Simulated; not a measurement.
CsBr (CsCl type, space group No. 221), plane-wave PAW r²SCAN, all energies at zero smearing, with the estimated change up to a 700 eV cutoff added, with one set of potentials and settings (totals compare only within such a set). Cell of 2 atoms (1 Cs, 1 Br): -8482.839 eV.

| element | reference phase | E (eV/atom) |
|---|---|---|
| Cs | Im-3m, 1 atoms in the cell | -5685.9274 |
| Br | Cmce, 4 atoms in the cell | -2792.8603 |

Formation energy per atom, worked out: (-8482.839 − 1×(-5685.9274) − 1×(-2792.8603))/2 = -2.026 eV/atom (-195 kJ per mol of atoms), at 0 K, without zero-point energy or fitted corrections.

Measured, for comparison: ΔH_f (eV/atom) -2.10 [room temperature; 298 K; as given in Amanda Wang, Ryan Kingsbury, Matthew McDermott et al., Scientific Reports (2021), doi:10.1038/s41598-021-94550-5] against -2.03. The calculation is for a static lattice.

Space group Pm-3m (CsCl type). The r²SCAN relaxation kept the symmetry of its start. The references are the lowest solids computed at this level, not always the standard phases. Spin–orbit coupling is left out wherever it is not named.

Potentials: the later of the program's two PAW sets.
